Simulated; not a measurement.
According to r²SCAN in a plane-wave PAW code, SnS in the orthorhombic phase (Pnma; Sn on 4c, S on 4c) relaxes to a = 11.345 Å, b = 3.956 Å, c = 4.554 Å. Sn has 3 nearest neighbours from 2.64 Å (trigonal pyramidal); S has 3 nearest neighbours from 2.64 Å (trigonal pyramidal). Against the elements it lies at -0.49 eV/atom, with no fitted shifts.

It is gapped at this level: 1.17 eV (indirect).

Measured, for comparison: gap (eV) 1.08 [compiled measured gap; temperature not stated; as given in Manish Kothakonda, Aaron D. Kaplan, Eric B. Isaacs et al., ACS Materials Au (2022), arXiv:2208.02841] against 1.17 (no spin–orbit coupling). The calculation is for a static lattice.

The cell was relaxed with r²SCAN under the symmetry of its start. A crystal of weakly bound layers computed without a dispersion correction: the cell and the soft elastic constants depend strongly on that. The references are the lowest solids computed at this level, not always the standard phases. Spin–orbit coupling is left out wherever it is not named.

Potentials: the earlier of the program's two PAW sets. The files were generated under PBE; for other functionals the program regenerates the frozen cores, and for LDA and PBEsol the local potential too.
